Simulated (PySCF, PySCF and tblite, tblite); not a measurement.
# C₄H₁₀O: conformers and averaged spectra, part 3 of 3

PySCF and tblite. Atoms count from 0. The steps go on from the part before.

### Step 14. Couplings, conformer 3: B3LYP/6-31G*+pcJ-1

Job settings and geometry (Å):

```
{"job": {"xc": "B3LYP", "basis": {"default": "6-31G*", "H": "pcJ-1"}, "nuclei": ["H", "F", "P", "Si", "B"], "kind": "j"}, "charge": 0, "multiplicity": 1}
C      1.739996     0.685992     0.269089
C      0.850150    -0.232781    -0.558457
C     -0.107932    -1.032202     0.331137
O     -0.975106    -0.240185     1.110931
C     -2.011279     0.377676     0.392229
H      1.127268     1.337016     0.887833
H      2.364975     1.299921    -0.375279
H      2.383308     0.102212     0.923442
H      1.459368    -0.941807    -1.121921
H      0.277742     0.356908    -1.277311
H     -0.693489    -1.728790    -0.289603
H      0.468205    -1.610632     1.058502
H     -2.660947     0.843363     1.131367
H     -2.586284    -0.358049    -0.184869
H     -1.640389     1.149349    -0.291638
```

Standard output:

```text
coarse grid: 11632 points
cycle   1  E = -233.6224406390  dE =  3.317e-01  |g| = 6.283e-01  |ddm| = 2.937e+00
cycle   2  E = -233.5248017037  dE =  9.764e-02  |g| = 9.451e-01  |ddm| = 1.482e+00
cycle   3  E = -233.7075415534  dE = -1.827e-01  |g| = 9.657e-02  |ddm| = 9.836e-01
cycle   4  E = -233.7091862710  dE = -1.645e-03  |g| = 3.863e-02  |ddm| = 9.841e-02
cycle   5  E = -233.7095378841  dE = -3.516e-04  |g| = 5.770e-03  |ddm| = 3.479e-02
cycle   6  E = -233.7095451455  dE = -7.261e-06  |g| = 1.159e-03  |ddm| = 5.508e-03
final grid: 109760 points
cycle   7  E = -233.6688241028  dE = -3.566e-05  |g| = 7.344e-03  |ddm| = 1.827e-02
cycle   8  E = -233.6688166447  dE =  7.458e-06  |g| = 9.254e-03  |ddm| = 1.344e-02
cycle   9  E = -233.6688378018  dE = -2.116e-05  |g| = 8.303e-04  |ddm| = 7.548e-03
cycle  10  E = -233.6688379235  dE = -1.217e-07  |g| = 2.588e-04  |ddm| = 9.018e-04
cycle  11  E = -233.6688379362  dE = -1.269e-08  |g| = 4.337e-05  |ddm| = 2.401e-04
cycle  12  E = -233.6688379366  dE = -3.658e-10  |g| = 1.629e-05  |ddm| = 4.373e-05
converged SCF energy = -233.6688379366

Indirect spin-spin couplings (Hz)
  i      j    bonds     total        FC       PSO       DSO        SD
  5 H    6 H    2    -13.615   -13.094     2.146    -2.666         -
  5 H    7 H    2    -13.953   -13.490     2.032    -2.495         -
  5 H    8 H    3     15.059    15.988     1.927    -2.856         -
  5 H    9 H    3      3.194     3.333     0.362    -0.502         -
  5 H   10 H    4     -1.067    -0.492     1.180    -1.755         -
  5 H   11 H    4     -0.399    -0.269     0.248    -0.379         -
  5 H   13 H    6     -0.321    -0.006     0.691    -1.005         -
  5 H   14 H    6      0.366     0.027    -0.897     1.236         -
  6 H    7 H    2    -13.600   -13.060     2.201    -2.741         -
  6 H    8 H    3      3.022     3.233     0.496    -0.707         -
  6 H    9 H    3      4.095     4.170     0.254    -0.330         -
  6 H   10 H    4      1.291     1.776     1.240    -1.725         -
  6 H   11 H    4     -0.706    -0.240     1.105    -1.570         -
  6 H   12 H    6     -0.296     0.008     0.680    -0.983         -
  6 H   13 H    6     -0.314     0.003     0.755    -1.073         -
  7 H    8 H    3      4.756     4.855     0.337    -0.435         -
  7 H    9 H    3     13.946    14.871     1.909    -2.833         -
  7 H   10 H    4     -0.665    -0.191     1.021    -1.495         -
  7 H   11 H    4      0.168    -0.258    -0.924     1.350         -
  7 H   12 H    6     -0.256     0.067     0.719    -1.042         -
  7 H   13 H    6     -0.346     0.023     0.873    -1.241         -
  7 H   14 H    6     -0.270     0.019     0.630    -0.919         -
  8 H    9 H    2    -14.360   -14.060     1.856    -2.157         -
  8 H   10 H    3      2.393     2.351     0.133    -0.091         -
  8 H   11 H    3      2.152     2.184     0.323    -0.355         -
  8 H   12 H    5     -0.599    -0.089     1.132    -1.641         -
  8 H   13 H    5     -0.331    -0.062     0.632    -0.902         -
  8 H   14 H    5     -0.472    -0.190     0.682    -0.964         -
  9 H   10 H    3      3.463     3.508     0.225    -0.270         -
  9 H   11 H    3     12.784    13.733     1.842    -2.791         -
  9 H   12 H    5     -0.449    -0.109     0.703    -1.043         -
  9 H   14 H    5      0.421    -0.368    -1.922     2.711         -
 10 H   11 H    2    -12.379   -11.972     1.621    -2.027         -
 10 H   12 H    4     -0.923    -0.321     1.217    -1.820         -
 10 H   13 H    4      0.676     0.111    -1.205     1.771         -
 10 H   14 H    4      0.281     0.518     0.485    -0.722         -
 11 H   12 H    4     -0.446     0.173     1.408    -2.027         -
 11 H   13 H    4     -0.785    -0.222     1.140    -1.704         -
 11 H   14 H    4     -1.308    -0.603     1.412    -2.118         -
 12 H   13 H    2    -12.424   -11.796     1.974    -2.602         -
 12 H   14 H    2    -11.813   -11.230     1.948    -2.530         -
 13 H   14 H    2     -8.501    -7.974     1.841    -2.368         -
```

Wall time 12 s (1 thread of Arm Neoverse V2, shared host); peak memory 0.79 GiB.

In short: HOMO -6.82 eV, LUMO 1.31 eV; dipole 1.20 D.

### Step 15. Couplings, conformer 4: B3LYP/6-31G*+pcJ-1

Job settings and geometry (Å):

```
{"job": {"xc": "B3LYP", "basis": {"default": "6-31G*", "H": "pcJ-1"}, "nuclei": ["H", "F", "P", "Si", "B"], "kind": "j"}, "charge": 0, "multiplicity": 1}
C     -2.272307    -0.375184    -0.237638
C     -1.072859     0.111291     0.564200
C      0.225675    -0.040698    -0.219132
O      1.294283     0.425001     0.574147
C      2.538546     0.324561    -0.063657
H     -2.372951     0.192905    -1.159865
H     -3.185612    -0.257651     0.339652
H     -2.160212    -1.426330    -0.494298
H     -0.984794    -0.455439     1.492040
H     -1.196571     1.162414     0.828081
H      0.387429    -1.098304    -0.485091
H      0.174036     0.536331    -1.157102
H      3.279867     0.708586     0.634260
H      2.563991     0.918304    -0.987004
H      2.777066    -0.717798    -0.313343
```

Standard output:

```text
coarse grid: 11632 points
cycle   1  E = -233.6250107612  dE =  3.340e-01  |g| = 6.258e-01  |ddm| = 2.938e+00
cycle   2  E = -233.5296308218  dE =  9.538e-02  |g| = 9.394e-01  |ddm| = 1.481e+00
cycle   3  E = -233.7092447219  dE = -1.796e-01  |g| = 9.644e-02  |ddm| = 9.668e-01
cycle   4  E = -233.7109270102  dE = -1.682e-03  |g| = 3.661e-02  |ddm| = 9.327e-02
cycle   5  E = -233.7112492109  dE = -3.222e-04  |g| = 4.365e-03  |ddm| = 3.178e-02
cycle   6  E = -233.7112530750  dE = -3.864e-06  |g| = 1.595e-03  |ddm| = 4.399e-03
final grid: 109760 points
cycle   7  E = -233.6708738025  dE = -3.645e-05  |g| = 6.924e-03  |ddm| = 1.991e-02
cycle   8  E = -233.6708672061  dE =  6.596e-06  |g| = 8.740e-03  |ddm| = 1.204e-02
cycle   9  E = -233.6708856232  dE = -1.842e-05  |g| = 8.943e-04  |ddm| = 6.947e-03
cycle  10  E = -233.6708857745  dE = -1.513e-07  |g| = 1.945e-04  |ddm| = 9.243e-04
cycle  11  E = -233.6708857816  dE = -7.090e-09  |g| = 4.771e-05  |ddm| = 1.761e-04
cycle  12  E = -233.6708857821  dE = -5.248e-10  |g| = 1.226e-05  |ddm| = 4.495e-05
converged SCF energy = -233.6708857821

Indirect spin-spin couplings (Hz)
  i      j    bonds     total        FC       PSO       DSO        SD
  5 H    6 H    2    -14.096   -13.540     2.234    -2.789         -
  5 H    7 H    2    -13.208   -12.687     2.168    -2.689         -
  5 H    8 H    3     15.110    16.047     1.963    -2.900         -
  5 H    9 H    3      3.937     4.077     0.412    -0.552         -
  5 H   10 H    4     -0.369    -0.234     0.346    -0.480         -
  5 H   11 H    4      0.179    -0.252    -0.935     1.365         -
  5 H   12 H    6     -0.235     0.039     0.636    -0.910         -
  5 H   14 H    6     -0.169     0.006     0.432    -0.607         -
  6 H    7 H    2    -14.082   -13.526     2.234    -2.790         -
  6 H    8 H    3      3.911     4.059     0.401    -0.550         -
  6 H    9 H    3      3.907     4.056     0.401    -0.550         -
  6 H   10 H    4     -0.840    -0.397     1.045    -1.488         -
  6 H   11 H    4     -0.841    -0.397     1.045    -1.488         -
  6 H   13 H    6     -0.262    -0.006     0.623    -0.879         -
  6 H   14 H    6     -0.262    -0.006     0.623    -0.878         -
  7 H    8 H    3      3.949     4.087     0.410    -0.548         -
  7 H    9 H    3     15.098    16.035     1.963    -2.900         -
  7 H   10 H    4      0.180    -0.252    -0.937     1.369         -
  7 H   11 H    4     -0.369    -0.234     0.346    -0.480         -
  7 H   12 H    6     -0.235     0.039     0.636    -0.910         -
  7 H   13 H    6     -0.169     0.006     0.432    -0.606         -
  8 H    9 H    2    -13.110   -12.801     1.829    -2.138         -
  8 H   10 H    3      4.576     4.617     0.247    -0.288         -
  8 H   11 H    3     11.696    12.641     1.856    -2.801         -
  8 H   12 H    5     -0.368    -0.078     0.640    -0.930         -
  8 H   13 H    5     -0.290     0.138     0.964    -1.391         -
  8 H   14 H    5     -0.215     0.005     0.456    -0.676         -
  9 H   10 H    3     11.695    12.640     1.856    -2.801         -
  9 H   11 H    3      4.563     4.606     0.249    -0.293         -
  9 H   12 H    5     -0.368    -0.078     0.640    -0.930         -
  9 H   13 H    5     -0.217     0.004     0.458    -0.679         -
  9 H   14 H    5     -0.290     0.138     0.963    -1.391         -
 10 H   11 H    2     -8.122    -7.841     1.493    -1.774         -
 10 H   12 H    4     -1.054    -0.427     1.255    -1.882         -
 10 H   13 H    4      0.474     0.686     0.506    -0.718         -
 10 H   14 H    4      0.589     0.131    -1.035     1.494         -
 11 H   12 H    4     -1.055    -0.428     1.254    -1.882         -
 11 H   13 H    4      0.589     0.131    -1.034     1.492         -
 11 H   14 H    4      0.473     0.685     0.507    -0.720         -
 12 H   13 H    2    -11.697   -11.054     2.028    -2.670         -
 12 H   14 H    2    -11.689   -11.046     2.028    -2.671         -
 13 H   14 H    2     -8.816    -8.271     1.916    -2.462         -
```

Run time: 12 s. Hardware: 1 thread of Arm Neoverse V2, shared host; peak memory 0.79 GiB.

Key values: HOMO -6.83 eV, LUMO 1.45 eV; dipole 1.02 D.

### Step 16. Boltzmann average: properties at wB97X-D/pcSseg-1 in chloroform

Job settings and geometry (Å):

```
{"job": {"study": "conf", "smiles": "CCCOC", "search": {"seed": 7960, "n_embed": 90, "ff_keep": 18, "window": 3.0, "nmax": 10, "temps": [180, 230, 298.15, 330, 400], "t_ref": 298.15, "order": 0.001}, "level": {"nmr": {"xc": "wB97X-D", "basis": "pcSseg-1", "solvent": "chloroform"}, "sp": {"xc": "PBE0", "basis": "def2-TZVP", "solvent": "chloroform"}, "j": {"xc": "B3LYP", "basis": {"default": "6-31G*", "H": "pcJ-1"}, "nuclei": ["H", "F", "P", "Si", "B"]}}, "kind": "conf"}, "charge": 0, "multiplicity": 1}
C     -1.965877     0.352473     0.401611
C     -1.158614    -0.743060    -0.282880
C      0.255662    -0.278059    -0.612689
O      0.960211    -0.060384     0.589355
C      2.270653     0.389307     0.385067
H     -1.451100     0.676252     1.301742
H     -2.952447    -0.014554     0.673781
H     -2.085100     1.209477    -0.258100
H     -1.648353    -1.051287    -1.208513
H     -1.087723    -1.609532     0.375870
H      0.775103    -1.041338    -1.215628
H      0.222697     0.652766    -1.202320
H      2.858986    -0.339796    -0.187789
H      2.715171     0.518307     1.369929
H      2.286318     1.347418    -0.151349
```

Standard output:

```text
conformer  sym    E(xTB)   E(DFT)   G(298.15 K)  weight  dipole/D
    1     C1      0.000    1.153    1.161   0.0702    1.574
    2     C1      0.184    0.138    0.000   0.4980    1.360
    3     C1      0.135    1.086    1.157   0.0707    1.556
    4     Cs      0.070    0.000    0.191   0.3610    1.333

mean shielding (ppm) by class
class atoms           180 K      230 K   298.15 K      330 K      400 K
  0 C  0            174.534    174.529    174.556    174.573     174.61
  1 C  1            159.853    160.031    160.278    160.383    160.585
  2 C  2            108.838    108.933     109.04    109.081    109.156
  3 O  3            317.782    318.192    318.708     318.92    319.317
  4 C  4            125.704    125.824    125.988    126.058    126.191
  5 H  5,6,7         30.827     30.827     30.828     30.829     30.831
  6 H  8,9           30.268     30.271     30.272     30.273     30.274
  7 H  10,11         28.426     28.415     28.402     28.396     28.386
  8 H  12,13,14      28.228     28.232     28.238      28.24     28.244
```

The search (ETKDG and KDG, MMFF94s, GFN2-xTB) embedded 90 structures, kept 4 distinct ones after the force field and 4 after xTB; 4 were carried on (window 3.0 kcal/mol at the search's own energies). Energies: PBE0/def2-TZVP in chloroform with D3(BJ).

Conformer by conformer (298 K):

| no. | group | mirror pair | ΔE xTB | ΔE DFT | ΔG | weight (%) | μ (D) | C0–C1–C2–O3 (°) | C1–C2–O3–C4 (°) | A, B, C (GHz) |
| --- | --- | --- | --- | --- | --- | --- | --- | --- | --- | --- |
| 1 | C1 | yes | 0.00 | 1.15 | 1.16 | 7.0 | 1.57 | -172 | -72 | 14.04, 2.41, 2.26 |
| 2 | C1 | yes | 0.18 | 0.14 | 0.00 | 49.8 | 1.36 | 66 | -179 | 12.43, 2.62, 2.39 |
| 3 | C1 | yes | 0.14 | 1.09 | 1.16 | 7.1 | 1.56 | 60 | 73 | 9.18, 3.02, 2.82 |
| 4 | Cs | no | 0.07 | 0.00 | 0.19 | 36.1 | 1.33 | -180 | 180 | 20.15, 2.13, 2.02 |

Energies in kcal/mol. ΔG holds xTB vibrations and rotation, symmetry numbers and mirror pairs.

Weights (%) by temperature:

| no. | 180 K | 230 K | 298 K | 330 K | 400 K |
| --- | --- | --- | --- | --- | --- |
| 2 | 51.7 | 51.5 | 49.8 | 48.9 | 46.9 |
| 4 | 44.0 | 40.1 | 36.1 | 34.6 | 32.0 |
| 3 | 2.3 | 4.3 | 7.1 | 8.2 | 10.4 |
| 1 | 2.1 | 4.1 | 7.0 | 8.3 | 10.7 |

How the weights hang on the way they are made:

| scheme | 2 | 4 | 3 | 1 | mean μ (D) |
| --- | --- | --- | --- | --- | --- |
| DFT free energy | 50 | 36 | 7 | 7 | 1.38 |
| DFT energy, symmetry counted | 50 | 31 | 10 | 9 | 1.39 |
| DFT energy alone | 38 | 48 | 8 | 7 | 1.38 |
| xTB energy, symmetry counted | 25 | 15 | 27 | 34 | 1.48 |
| xTB free energy | 28 | 20 | 22 | 30 | 1.46 |
| lowest conformer only | 100 | 0 | 0 | 0 | 1.36 |
| equal weights | 25 | 25 | 25 | 25 | 1.46 |
| conformers found from three starts alone | 88 | 0 | 0 | 12 | 1.39 |

Shifts against references run at the same level (¹H TMS 31.81, ¹³C TMS 187.7 ppm of shielding), by class of atoms, at 298 K:

| atoms | environment | no. 2 | no. 4 | no. 3 | average | measured |
| --- | --- | --- | --- | --- | --- | --- |
| C2 | sp3 CH2 bonded to O | 78.2 | 79.9 | 76.4 | 78.7 | 74.5 |
| C4 | methyl carbon bonded to O | 62.2 | 62.1 | 58.4 | 61.7 | – |
| C1 | sp3 CH2 | 28.1 | 28.0 | 22.9 | 27.4 | 23.2 |
| C0 | methyl carbon | 14.3 | 11.9 | 12.6 | 13.2 | 10.5 |
| H12, H13, H14 | hydrogen on a methyl carbon bonded to O | 3.59 | 3.59 | 3.46 | 3.57 | – |
| H10, H11 | hydrogen on an sp3 CH2 bonded to O | 3.41 | 3.34 | 3.64 | 3.41 | – |
| H8, H9 | hydrogen on an sp3 CH2 | 1.51 | 1.59 | 1.48 | 1.54 | – |
| H5, H6, H7 | hydrogen on a methyl carbon | 1.03 | 0.93 | 1.00 | 0.98 | – |
| O3 | ether oxygen | 318.6 (σ) | 315.9 (σ) | 334.0 (σ) | 318.7 (σ) | – |

Measured: solution, not stated per compound (mostly CDCl3 or CCl4); Pretsch, Buehlmann, Badertscher, Structure Determination of Organic Compounds, 4th ed. (2009).

Couplings (Hz, B3LYP/6-31G*+pcJ-1; one pair named for each class), from conformers that hold 100 % of the weight:

| pair | bonds | no. 2 | no. 4 | no. 3 | average |
| --- | --- | --- | --- | --- | --- |
| H5–H6 | 2 | -13.6 | -13.8 | -13.7 | -13.7 |
| H8–H9 | 2 | -13.9 | -13.1 | -14.4 | -13.5 |
| H12–H13 | 2 | -10.8 | -10.7 | -10.9 | -10.8 |
| H10–H11 | 2 | -8.7 | -8.1 | -12.4 | -9.0 |
| H5–H8 | 3 | 7.3 | 7.7 | 7.3 | 7.5 |
| H8–H11 | 3 | 2.1 | 11.7 | 2.8 | 6.3 |
| H8–H10 | 3 | 7.5 | 4.6 | 7.6 | 6.2 |

Effective distances for nuclear Overhauser effects, ⟨r⁻⁶⟩^(−1/6) over all pairs of two classes (Å): H5···H8 2.61; H8···H10 2.61; H10···H12 2.78; H5···H10 3.03; H8···H12 3.84; H5···H12 4.79.

### Step 17. What came out

This closing draws on all 3 parts.

```
                                            quantity                                                value
                                          conformers  4; the first in weight is no. 2 (C1), 50 % at 298 K
                             root-mean-square dipole                                               1.38 D
averaged ¹³C shifts (wB97X-D/pcSseg-1 in chloroform)                           78.7, 61.7, 27.4, 13.2 ppm
 averaged ¹H shifts (wB97X-D/pcSseg-1 in chloroform)                           3.57, 3.41, 1.54, 0.98 ppm
```

**Reading.** Conformer 2 leads with 50 % at 298 K, and its share goes from 52 % at 180 K to 47 % at 400 K. It is not the lowest in DFT energy (no. 4 is): its mirror image counts too, which doubles its weight. xTB puts no. 1 lowest, DFT no. 4. Among conformers over 5 %, C1 differs by 5.3 ppm, while the average moves by 0.7 ppm from 180 to 400 K. Against 3 measured ¹³C shifts the average misses by 3.7 ppm, the leading conformer alone by 4.1 ppm. Vibration is missing from the shifts, so part of that gap is not the functional's. Among vicinal couplings, H8–H11 differs most between the conformers listed (2.1 for no. 2, 11.7 for no. 4, 2.8 for no. 3; average 6.3 Hz).
